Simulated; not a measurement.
Nb$_{3}$Sn (A15 (Cr3Si type), space group No. 223), plane-wave PAW r²SCAN, all energies at zero smearing, with the estimated change up to a 700 eV cutoff added, with one set of potentials and settings (totals compare only within such a set). Cell of 8 atoms (2 Sn, 6 Nb): -39460.890 eV.

| element | reference phase | E (eV/atom) |
|---|---|---|
| Sn | Fd-3m, 2 atoms in the cell | -6038.6401 |
| Nb | Im-3m, 1 atoms in the cell | -4563.6321 |

Formation energy per atom, worked out: (-39460.890 − 2×(-6038.6401) − 6×(-4563.6321))/8 = -0.227 eV/atom (-22 kJ per mol of atoms), at 0 K, without zero-point energy or fitted corrections.

Measured, for comparison: ΔH_f (eV/atom) -0.16 [room temperature; 298 K; as given in Amanda Wang, Ryan Kingsbury, Matthew McDermott et al., Scientific Reports (2021), doi:10.1038/s41598-021-94550-5] against -0.23. The calculation is for a static lattice.

Space group Pm-3n (A15 (Cr3Si type)). Symmetry was held in the r²SCAN relaxation. No spin polarisation was allowed. The references are the lowest solids computed at this level, not always the standard phases. Spin–orbit coupling is left out wherever it is not named.

Potentials: the later of the program's two PAW sets.
